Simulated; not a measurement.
According to HSE06 in a plane-wave PAW code, AlN in the zinc blende structure (F-43m) relaxes to a = 4.365 Å. Al has 4 nearest neighbours from 1.89 Å (tetrahedral); N has 4 nearest neighbours from 1.89 Å (tetrahedral).

The Kohn–Sham gap is 4.56 eV (indirect). The valence maximum lies at Γ and the conduction minimum at X (3 equivalent valleys).

An equation-of-state fit gives a bulk modulus of 212 GPa. Bader charges are Al +2.47, N -2.47 e.

Measured, for comparison: gap (eV) 5.34 [temperature not stated; as given in Daiki Deguchi, Kazunori Sato, Hiori Kino et al., Japanese Journal of Applied Physics (2016), arXiv:1512.06930] against 4.56. The calculation is for a static lattice.

Symmetry was held in the HSE06 relaxation. The hybrid was solved on a coarse mesh, the path and, where they were found, the r²SCAN edge points; its band edges are the extreme levels among these.

Potentials: the earlier of the program's two PAW sets. The files were generated under PBE; for other functionals the program regenerates the frozen cores, and for LDA and PBEsol the local potential too.
